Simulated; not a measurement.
# C3H6F radical: a short trajectory

Aim: follow C3H6F radical for 20 steps with a Langevin thermostat (500 K) and see how far bonds stretch and how energy moves between motion and potential.

Method: BLYP/6-31G* with D3(BJ) dispersion; program: unnamed code, Gaussian basis.

## (1) Structure used throughout

An earlier PBE0-D4 in a triple-zeta def2 set relaxation fixed the geometry.

SMILES `[CH2]C(C)F`, 10 atoms, charge 0, spin multiplicity 2.

Atoms are counted from 1 here; the program's logs count them from 0.

Bond lengths: C1–C2 1.476 Å, C1–H5 1.082 Å, C1–H6 1.082 Å, C2–C3 1.512 Å, C2–F4 1.396 Å, C2–H7 1.103 Å, C3–H8 1.091 Å, C3–H9 1.092 Å, C3–H10 1.091 Å. Angles: C2–C1–H5 119.6°, C2–C1–H6 120.4°, H5–C1–H6 119.5°, C1–C2–C3 114.0°, C1–C2–F4 109.1°, C1–C2–H7 110.2°, C3–C2–F4 108.8°, C3–C2–H7 109.2°, F4–C2–H7 105.2°, C2–C3–H8 110.3°, C2–C3–H9 110.0°, C2–C3–H10 110.3°, H8–C3–H9 108.7°, H8–C3–H10 109.0°, H9–C3–H10 108.6°.

## (2) Dynamics

The input, in.yaml:

```yaml
crystal:
  periodic: [false, false, false]
  atoms:
    - {symbol: C, position_ang: [-1.092140, 0.803343, -0.313290]}
    - {symbol: C, position_ang: [0.140211, 0.022548, -0.534285]}
    - {symbol: C, position_ang: [0.712815, -0.591790, 0.723340]}
    - {symbol: F, position_ang: [-0.123023, -0.995789, -1.451755]}
    - {symbol: H, position_ang: [-1.811717, 0.904481, -1.114520]}
    - {symbol: H, position_ang: [-1.220558, 1.379886, 0.593071]}
    - {symbol: H, position_ang: [0.908912, 0.651931, -1.013117]}
    - {symbol: H, position_ang: [-0.019245, -1.254141, 1.188729]}
    - {symbol: H, position_ang: [0.976726, 0.192795, 1.435956]}
    - {symbol: H, position_ang: [1.611119, -1.164363, 0.488871]}
basis:
  gaussian: {orbitals: "6-31G*"}
magnetization: {spin_polarized: true, initial_magnetization: 1}
hamiltonian: {xc: {name: BLYP}, dispersion: d3bj}
md: {timestep: 1 fs, n_steps: 20, ensemble: nvt_langevin, temperature: 500, initial_velocities: maxwell_boltzmann, friction: 0.01, seed: 816}
```

Launch:

```
> dft run in.yaml --threads 4 --pin off --events-out ev --progress --plain --max-ram 10444MiB
```

Standard output (excerpt; [...] marks lines left out):

```text
Functional definition: BLYP
  name "BLYP"
  cite "Becke, Phys. Rev. A 38, 3098 (1988) doi:10.1103/PhysRevA.38.3098"
  cite "Lee, Yang & Parr, Phys. Rev. B 37, 785 (1988) doi:10.1103/PhysRevB.37.785"
[...]
893 factors; their error is unknown
[...]
mean field -5921.54204453 eV, -217.6126563711 hartree, gradient 1.2e-5 eV, S^2 0.753004; 0 other end points of the search recorded, 0 dependent functions left out
[...]
reference -5921.54227050 eV, -217.6126646753 hartree; 17, 16 occupied and 55, 56 virtual orbitals, 893 factors
md step     0: t =     0.00 fs  T =   450.0 K  F+E_penalty+E_count = -5921.85975271 eV  E_kin = 0.581670 eV  (29 SCF iters)
[...]
md step     5: t =     5.00 fs  T =   255.2 K  F+E_penalty+E_count = -5921.73209142 eV  E_kin = 0.329850 eV  (32 SCF iters, 3 dispersion substeps)
[...]
md step    10: t =    10.00 fs  T =   225.5 K  F+E_penalty+E_count = -5921.65763041 eV  E_kin = 0.291417 eV  (33 SCF iters, 3 dispersion substeps)
[...]
md step    15: t =    15.00 fs  T =   218.9 K  F+E_penalty+E_count = -5921.61079935 eV  E_kin = 0.282993 eV  (33 SCF iters, 3 dispersion substeps)
[...]
md step    19: t =    19.00 fs  T =   197.6 K  F+E_penalty+E_count = -5921.56865273 eV  E_kin = 0.255362 eV  (32 SCF iters, 3 dispersion substeps)
[...]
md step    20: t =    20.00 fs  T =   248.9 K  F+E_penalty+E_count = -5921.63212983 eV  E_kin = 0.321707 eV  (31 SCF iters, 3 dispersion substeps)
Total energy: -5921.63236053 eV, -217.6159754227 hartree
Atom 0 at    -1.028385     0.804332    -0.232657 Å, force    -1.497684     1.096905    -1.009025 eV/Å
Atom 1 at     0.147397     0.034646    -0.579446 Å, force     1.073030    -1.471756     0.149227 eV/Å
Atom 2 at     0.691758    -0.574586     0.758258 Å, force    -0.300742    -0.132990    -0.518515 eV/Å
Atom 3 at    -0.170208    -1.036709    -1.518501 Å, force     0.211794     0.738565     0.567107 eV/Å
Atom 4 at    -1.716516     1.205361    -1.018798 Å, force     0.432303    -0.376449     0.587840 eV/Å
Atom 5 at    -1.052556     1.251668     0.753953 Å, force    -0.299237     0.193871     0.188126 eV/Å
Atom 6 at     0.918463     0.656309    -1.073340 Å, force     0.116883    -0.038151    -0.196224 eV/Å
Atom 7 at    -0.074447    -1.327880     1.028953 Å, force     0.197003     0.168802     0.344865 eV/Å
Atom 8 at     0.664170     0.281563     1.475262 Å, force     0.440987    -0.742920     0.031597 eV/Å
Atom 9 at     1.676330    -1.101877     0.719668 Å, force    -0.374337     0.564123    -0.144999 eV/Å
Dipole moment:     0.088042     0.287493     0.248259 e Å
```

It took 21 s on 4 threads of Arm Neoverse V1, shared host.

## (3) Frames and traces

Step by step, with energies from the first frame:

```
time (fs)  T (K)  potential (meV)  C1–H5 (Å)
      0.0    450              0.0      1.082
      1.0    375             70.2      1.042
      2.0    288            137.7      1.030
      3.0    287            113.2      1.051
      4.0    310             87.7      1.088
      5.0    255            127.7      1.125
      6.0    203            202.5      1.153
      7.0    172            261.7      1.165
      8.0    196            271.0      1.158
      9.0    247            231.5      1.132
     10.0    225            202.1      1.095
     11.0    206            234.7      1.062
     12.0    185            304.2      1.039
     13.0    171            317.8      1.038
     14.0    202            266.0      1.063
     15.0    219            249.0      1.101
     16.0    189            287.0      1.135
     17.0    150            328.5      1.156
     18.0    156            334.0      1.161
     19.0    198            291.1      1.148
     20.0    249            227.6      1.119
```

Positions (Å) and forces (eV/Å) at 20.0 fs:

```xyz
10

C    -1.028    0.804   -0.233   -1.498    1.097   -1.009
C     0.147    0.035   -0.579    1.073   -1.472    0.149
C     0.692   -0.575    0.758   -0.301   -0.133   -0.519
F    -0.170   -1.037   -1.519    0.212    0.739    0.567
H    -1.717    1.205   -1.019    0.432   -0.376    0.588
H    -1.053    1.252    0.754   -0.299    0.194    0.188
H     0.918    0.656   -1.073    0.117   -0.038   -0.196
H    -0.074   -1.328    1.029    0.197    0.169    0.345
H     0.664    0.282    1.475    0.441   -0.743    0.032
H     1.676   -1.102    0.720   -0.374    0.564   -0.145
```

## (4) Outcome

| quantity | value |
| --- | --- |
| length | 20 steps of 1.0 fs |
| temperature, first and last frame | 450, 249 K |
| temperature, second half | mean 195 K, from 150 to 249 K |
| swing of the potential | 334 meV |
| range of C1–H5 | 1.030 to 1.165 Å |

What this shows: From 450 K at the start the temperature swings between 150 and 450 K: with 10 atoms it has no steady value yet; energy flows between kinetic and potential parts, and any thermostat adds or takes heat. C1–H5 swings most, by 0.13 Å; no bond breaks. A run of 20 fs gives no averages.
